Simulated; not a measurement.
ZnSe (zinc blende, F-43m), LDA in a plane-wave PAW code, all energies at zero smearing, with the estimated change up to a 700 eV cutoff added, with one set of potentials and settings (totals compare only within such a set). Cell of 2 atoms (1 Zn, 1 Se): -8630.865 eV.

```json
[
 {"element": "Zn", "reference phase": "P6_3/mmc, 2 atoms in the cell", "E (eV/atom)": "-3246.2689"},
 {"element": "Se", "reference phase": "P3_121, 3 atoms in the cell", "E (eV/atom)": "-5383.2666"}
]
```

Formation energy per atom, worked out: (-8630.865 − 1×(-3246.2689) − 1×(-5383.2666))/2 = -0.665 eV/atom (-64 kJ per mol of atoms), at 0 K, without zero-point energy or fitted corrections.

Measured, for comparison: ΔH_f (eV/atom) -0.85 [room temperature; 298 K; as given in Yubo Zhang, Daniil A. Kitchaev, Julia Yang et al., npj Computational Materials (2018), doi:10.1038/s41524-018-0065-z] against -0.66. The calculation is for a static lattice.

The cell was relaxed with LDA under the symmetry of its start. The references are the lowest solids computed at this level, not always the standard phases.

Potentials: the earlier of the program's two PAW sets. The files were generated under PBE; for other functionals the program regenerates the frozen cores, and for LDA and PBEsol the local potential too.
